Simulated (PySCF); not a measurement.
H2S, charge -1, doublet, at the geometry of the source list (a state made from the parent by changing its charge; the spin is typed, not shown lowest) (in this run its highest filled SCF level lies above zero, so its values depend strongly on the basis, on diffuse functions most of all); DF-REVPBE/cc-pVDZ run with PySCF.

Input for PySCF:
```python
from pyscf import gto, scf, dft

mol = gto.M(
    atom='''
S    -0.03610000    0.61230000   -0.00000000
H    -0.93710000   -0.36240000   -0.00000000
H     0.97320000   -0.24990000    0.00000000
''',
    basis='cc-pvdz',
    charge=-1,
    spin=1,
    verbose=4,
)

mf = dft.UKS(mol)
mf.xc = 'revpbe'
mf = mf.density_fit(auxbasis='def2-universal-jkfit')
mf.kernel()
```

It wrote (shortened):

```
PySCF version 2.14.0

[INPUT] verbose = 4
[INPUT] num. atoms = 3
[INPUT] num. electrons = 19
[INPUT] charge = -1
[INPUT] spin (= nelec alpha-beta = 2S) = 1
[INPUT] symmetry False subgroup None
[INPUT] Mole.unit = angstrom
[INPUT] Symbol           X                Y                Z      unit          X                Y                Z       unit  Magmom
[INPUT]  1 S     -0.036100000000   0.612300000000   0.000000000000 AA   -0.068219113097   1.157079306071   0.000000000000 Bohr   0.0
[INPUT]  2 H     -0.937100000000  -0.362400000000   0.000000000000 AA   -1.770862351330  -0.684836747542   0.000000000000 Bohr   0.0
[INPUT]  3 H      0.973200000000  -0.249900000000   0.000000000000 AA    1.839081464427  -0.472242558529   0.000000000000 Bohr   0.0

nuclear repulsion = 13.0336731671505
number of shells = 11
number of NR pGTOs = 55
number of NR cGTOs = 28
basis = cc-pvdz
ecp = {}

******** <class 'pyscf.df.df_jk.DFUKS'> ********
method = DFUKS
initial guess = minao
damping factor = 0
level_shift factor = 0
DIIS = <class 'pyscf.scf.diis.CDIIS'>
diis_start_cycle = 1
diis_space = 8
diis_damp = 0
SCF conv_tol = 1e-09
SCF conv_tol_grad = None
SCF max_cycles = 50
direct_scf = False
number electrons alpha = 10  beta = 9
XC library pyscf.dft.libxc version 7.1.2
    S. Lehtola, C. Steigemann, M. J. T. Oliveira, and M. A. L. Marques,  SoftwareX 7, 1–5 (2018)
XC functionals = revpbe
    Y. Zhang and W. Yang,  Phys. Rev. Lett. 80, 890 (1998)
    J. P. Perdew, K. Burke, and M. Ernzerhof,  Phys. Rev. Lett. 77, 3865 (1996)
    J. P. Perdew, K. Burke, and M. Ernzerhof,  Phys. Rev. Lett. 78, 1396 (1997)
radial grids:
    Treutler-Ahlrichs [JCP 102, 346 (1995); DOI:10.1063/1.469408] (M4) radial grids

becke partition: Becke, JCP 88, 2547 (1988); DOI:10.1063/1.454033
pruning grids: <function nwchem_prune>
grids dens level: 3
symmetrized grids: False
atomic radii adjust function: <function treutler_atomic_radii_adjust>
small_rho_cutoff = 0
Set gradient conv threshold to 3.16228e-05
tot grids = 38496
init E= -399.273833107512

cycle= 1 E= -399.132261675861  delta_E= 0.142  |g|= 0.271  |ddm|= 2.59
cycle= 2 E= -399.107805399433  delta_E= 0.0245  |g|= 0.364  |ddm|=    7
cycle= 3 E= -399.196432006607  delta_E= -0.0886  |g|= 0.0435  |ddm|= 1.06
cycle= 4 E= -399.197831224289  delta_E= -0.0014  |g|= 0.0134  |ddm|= 0.12
cycle= 5 E= -399.197930785243  delta_E= -9.96e-05  |g|= 0.00672  |ddm|= 0.129
cycle= 6 E= -399.19792116697  delta_E= 9.62e-06  |g|= 0.00638  |ddm|= 0.265
cycle= 7 E= -399.197966476334  delta_E= -4.53e-05  |g|= 0.0019  |ddm|= 0.21
cycle= 8 E= -399.197970536841  delta_E= -4.06e-06  |g|= 4.3e-05  |ddm|= 0.045
cycle= 9 E= -399.197970538351  delta_E= -1.51e-09  |g|= 8.03e-06  |ddm|= 0.000105
cycle= 10 E= -399.197970538421  delta_E= -7.03e-11  |g|= 3.47e-06  |ddm|= 0.000274
Extra cycle  E= -399.197970538338  delta_E= 8.36e-11  |g|= 8.6e-06  |ddm|= 0.000349
converged SCF energy = -399.197970538338  <S^2> = 0.75162517  2S+1 = 2.0016245
```
